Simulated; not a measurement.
Cuprite Ag2O, treated with r²SCAN (plane waves, PAW).

Run with plane-wave cutoff 560 eV, 8×8×8 k mesh, Fermi–Dirac smearing 0.01 eV, no spin polarisation, scalar-relativistic PAW data made under PBE.

The cell has the measured lattice: a = b = c = 4.7450 Å, α = β = γ = 90.00°.

Q: Estimate the band gap that the calculation returns.

A: 
- band gap: 0.25 eV

Measured, for comparison: band gap 1.2 eV (temperature not stated, not corrected to a static lattice, photoconductivity; as tabulated in He and Franchini (2017), arXiv:1706.08159).

Note: cell and atoms aren't relaxed at this level (pressure 0.6 GPa).

Spin–orbit coupling is not included.
